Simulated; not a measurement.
System: rock-salt SrS. Method: RPBE (plane waves, PAW).

Settings: plane-wave cutoff 520 eV, 10×10×10 k mesh, Fermi–Dirac smearing 0.01 eV, scalar-relativistic PAW data made under PBE.

Energies at three volumes about the minimum:

```tsv
V (Å³/atom)	E − E_lowest (meV/atom)
28.306	1.60
28.883	0.00
29.461	1.55
```

**Question.** Fit a parabola by hand: where is the minimum, what lattice constant follows, and what is the bulk modulus?

**Answer.** Slopes: (0.00 − 1.60)/(28.883 − 28.306) = -2.773 and (1.55 − 0.00)/(29.461 − 28.883) = 2.682 meV/Å³. Curvature E″ = 2 × (2.682 − (-2.773))/(29.461 − 28.306) = 9.446 meV/Å⁶. From the middle of the first interval, the slope vanishes at V0 = 28.5945 − (-2.773)/9.446 = 28.888 Å³/atom. B = V0 E″ = 28.888 × 9.446 meV/Å³ × 0.1602 GPa per meV/Å³ = 43.7 GPa. With 8 atoms in the cube, a = (8 × 28.888)^(1/3) = 6.137 Å. The full Birch–Murnaghan fit to all volumes gives V0 = 28.878 Å³/atom and B0 = 43.6 GPa.

Measured, for comparison: lattice constant a 6.024 Å (temperature not stated, no zero-point or thermal correction; as tabulated in Roshan et al. (2021), arXiv:2110.13857).
